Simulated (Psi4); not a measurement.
# PN (phosphorus nitride): TPSSh/aug-cc-pVTZ

What is the vertical singlet–triplet gap of PN (phosphorus nitride) at TPSSh/aug-cc-pVTZ? 

The calculation is run with Psi4 1.11.

8 further runs of the same task are left out: 8 that didn't finish.

**What was measured.**

NIST CCCBDB quotes, for the gas: dipole moment 2.75 D.

The results are compared with them further down.

## (1) The structure to begin with

PN has 2 atoms, charge 0, and is taken as a singlet. As SMILES, `N#P`. Geometry: the measured bond length.

Bond lengths: N1–P2 1.491 Å.

## (2) Energy and forces at TPSSh/aug-cc-pVTZ

The input, input.json:

```json
{
  "schema_name": "qcschema_input",
  "schema_version": 1,
  "molecule": {
    "schema_name": "qcschema_molecule",
    "schema_version": 2,
    "symbols": ["N", "P"],
    "geometry": [0.0, 0.0, 0.0, 0.0, 0.0, 2.81732843],
    "molecular_charge": 0,
    "molecular_multiplicity": 1,
    "fix_symmetry": "c1"
  },
  "driver": "gradient",
  "model": {
    "method": "tpssh",
    "basis": "aug-cc-pVTZ"
  },
  "keywords": {
    "puream": true,
    "e_convergence": 1e-09,
    "d_convergence": 1e-08,
    "scf_type": "pk",
    "dft_radial_points": 99,
    "dft_spherical_points": 590,
    "scf_properties": ["MULLIKEN_CHARGES", "WIBERG_LOWDIN_INDICES", "LOWDIN_CHARGES"]
  }
}
```

Run with:

```bash
psi4 --qcschema input.json -n 1 --memory 1600MB
```

stdout:

```text
[...]
  Running in c1 symmetry.
[...]
  Nuclear repulsion =   37.269350240433290
[...]
  Multiplicity = 1
[...]
  Nalpha       = 11
  Nbeta        = 11
[...]
    Number of basis functions: 96
[...]
   @RKS iter   1:  -395.64872661863552   -4.29074e-03   1.02939e-02 DIIS/ADIIS
[...]
   @RKS iter  11:  -396.11307717249326   -1.51203e-11   5.84050e-09 DIIS
[...]
    Orbital Energies [Eh]
    ---------------------
    Doubly Occupied:
       1A    -76.992608     2A    -14.290310     3A     -6.533151
       4A     -4.683170     5A     -4.683170     6A     -4.678067
       7A     -0.834444     8A     -0.483692     9A     -0.326157
      10A     -0.326157    11A     -0.313334
[...]
  @RKS Final Energy:  -396.11307717249326
   => Energetics <=
    Nuclear Repulsion Energy =             37.2693502404332904
    One-Electron Energy =                -619.9700325671453811
    Two-Electron Energy =                 213.7294600088509071
    DFT Exchange-Correlation Energy =     -27.1418548546319940
    Empirical Dispersion Energy =           0.0000000000000000
    VV10 Nonlocal Energy =                  0.0000000000000000
    Total Energy =                       -396.1130771724932629
[...]
 Multipole Moments:
 ------------------------------------------------------------------------------------
     Multipole            Electronic (a.u.)      Nuclear  (a.u.)        Total (a.u.)
 ------------------------------------------------------------------------------------
 L = 1.  Multiply by 2.5417464519 to convert [e a0] to [Debye]
 Dipole X            :          0.0000000            0.0000000            0.0000000
 Dipole Y            :          0.0000000            0.0000000            0.0000000
 Dipole Z            :          1.4867629           -0.4240837            1.0626792
 Magnitude           :                                                    1.0626792
[...]
  Mulliken Charges: (a.u.)
   Center  Symbol    Alpha    Beta     Spin     Total
       1     N     3.76980  3.76980  0.00000 -0.53961
       2     P     7.23020  7.23020  0.00000  0.53961
   Total alpha = 11.00000, Total beta = 11.00000, Total charge =  0.00000
  Lowdin Charges: (a.u.)
   Center  Symbol    Alpha    Beta     Spin     Total
       1     N     3.77952  3.77952  0.00000 -0.55904
       2     P     7.22048  7.22048  0.00000  0.55904
  Total alpha = 11.00000, Total beta = 11.00000, Total charge = -0.00000
[...]
  -Total Gradient:
     Atom            X                  Y                   Z
    ------   -----------------  -----------------  -----------------
       1       -0.000000000000    -0.000000000000     0.002526435328
       2        0.000000000000    -0.000000000000    -0.002529248175
[...]
```

The result, in JSON:

```text
{
 "driver": "gradient",
 "model": {
  "method": "tpssh",
  "basis": "aug-cc-pVTZ"
 },
 "success": true,
 "return_result": [-3.851872393665429e-14, -2.683908495399416e-14, 0.0025264353278669494, 3.213755699638685e-13, -2.57644968584053e-13, -0.0025292481746035933],
 "properties": {
  "calcinfo_nbasis": 96,
  "calcinfo_nmo": 96,
  "calcinfo_nalpha": 11,
  "calcinfo_nbeta": 11,
  "calcinfo_natom": 2,
  "nuclear_repulsion_energy": 37.26935024043329,
  "return_energy": -396.11307717249326,
  "return_gradient": [-3.851872393665429e-14, -2.683908495399416e-14, 0.0025264353278669494, 3.213755699638685e-13, -2.57644968584053e-13, -0.0025292481746035933],
  "scf_one_electron_energy": -619.9700325671454,
  "scf_two_electron_energy": 213.7294600088509,
  "scf_xc_energy": -27.141854854631994,
  "scf_dipole_moment": [8.61128730345788e-15, 2.440607876041999e-15, 1.062679193659577],
  "scf_total_energy": -396.11307717249326,
  "scf_total_gradient": [-3.851872393665429e-14, -2.683908495399416e-14, 0.0025264353278669494, 3.213755699638685e-13, -2.57644968584053e-13, -0.0025292481746035933],
  "scf_iterations": 11
 }
}
```

Wall time 21 s (1 thread of Intel Xeon 6975P-C (Granite Rapids), shared host); peak memory 0.96 GiB.

## (3) The triplet, same level

The input, np.in:

```
memory 1600 MB

molecule system {
  0 3
  N
  P 1 1.490866
  units angstrom
  symmetry c1
  no_reorient
  no_com
}

set basis aug-cc-pVTZ
set reference uks
set puream true
set e_convergence 1e-09
set d_convergence 1e-08
set scf_type pk
set dft_radial_points 99
set dft_spherical_points 590
set maxiter 100

e, wfn = gradient("tpssh", return_wfn=True)
oeprop(wfn, "MULLIKEN_CHARGES", "QUADRUPOLE", "LOWDIN_CHARGES", title="TPSSH")
```

Run with:

```bash
psi4 -i np.in -o np.out -n 1
```

np.out:

```text
[...]
  Running in c1 symmetry.
[...]
  Nuclear repulsion =   37.269350243650337
[...]
  Multiplicity = 3
[...]
  Nalpha       = 12
  Nbeta        = 10
[...]
    Number of basis functions: 96
[...]
   @UKS iter   1:  -395.56617069679714    7.82652e-02   9.50243e-03 DIIS/ADIIS
[...]
   @UKS iter  14:  -395.97304521354079   -8.07177e-12   7.09499e-09 DIIS
[...]
   @S^2 Observed:                2.017598229E+00
[...]
  @UKS Final Energy:  -395.97304521354079
   => Energetics <=
    Nuclear Repulsion Energy =             37.2693502436503366
    One-Electron Energy =                -619.4789426492186522
    Two-Electron Energy =                 213.3937321356602581
    DFT Exchange-Correlation Energy =     -27.1571849436327177
    Empirical Dispersion Energy =           0.0000000000000000
    VV10 Nonlocal Energy =                  0.0000000000000000
    Total Energy =                       -395.9730452135407859
[...]
  -Total Gradient:
     Atom            X                  Y                   Z
    ------   -----------------  -----------------  -----------------
       1       -0.000000000000     0.000000000000     0.065198625245
       2        0.000000000000    -0.000000000000    -0.065200605024
[...]
 Multipole Moments:
 ------------------------------------------------------------------------------------
     Multipole            Electronic (a.u.)      Nuclear  (a.u.)        Total (a.u.)
 ------------------------------------------------------------------------------------
 L = 1.  Multiply by 2.5417464519 to convert [e a0] to [Debye]
 Dipole X            :         -0.0000000            0.0000000           -0.0000000
 Dipole Y            :         -0.0000000            0.0000000           -0.0000000
 Dipole Z            :          0.8663245           -0.4240837            0.4422408
 Magnitude           :                                                    0.4422408
 L = 2.  Multiply by 1.3450342976 to convert [e a0^2] to [Debye ang]
 Quadrupole XX       :        -12.8520894            0.0000000          -12.8520894
 Quadrupole XY       :         -0.0054760            0.0000000           -0.0054760
[...]
  Mulliken Charges: (a.u.)
   Center  Symbol    Alpha    Beta     Spin     Total
       1     N     4.27706  3.13145  1.14561 -0.40851
       2     P     7.72294  6.86855  0.85439  0.40851
   Total alpha = 12.00000, Total beta = 10.00000, Total charge = -0.00000
  Lowdin Charges: (a.u.)
   Center  Symbol    Alpha    Beta     Spin     Total
       1     N     4.26633  3.18620  1.08013 -0.45253
       2     P     7.73367  6.81380  0.91987  0.45253
  Total alpha = 12.00000, Total beta = 10.00000, Total charge = -0.00000
[...]
```

It took 26 s on 1 thread of Intel Xeon 6975P-C (Granite Rapids), shared host; peak memory 0.94 GiB.

## (4) What came out

Level: TPSSh/aug-cc-pVTZ.

| quantity | value |
| --- | --- |
| singlet: total energy | -396.11308 Eh |
| singlet: dipole moment | 2.70 D |
| singlet: HOMO energy | -8.53 eV |
| singlet: LUMO energy | -2.93 eV |
| singlet: HOMO–LUMO gap | 5.60 eV |
| singlet: largest force on an atom | 0.130 eV/Å |
| triplet: total energy | -395.97305 Eh |
| triplet: dipole moment | 1.12 D |
| triplet: HOMO energy (highest over α and β) | -4.68 eV |
| triplet: ⟨S²⟩ | 2.018 |
| triplet: largest force on an atom | 3.353 eV/Å |
| vertical energy of the triplet above the singlet | 3.810 eV |

At this shape the triplet lies 3.81 eV (88 kcal/mol) above the singlet. At TPSSh/aug-cc-pVTZ: Experiment gives 2.75 D for the dipole moment (NIST CCCBDB), so the computed value is 0.05 D (1.8 %) too low.
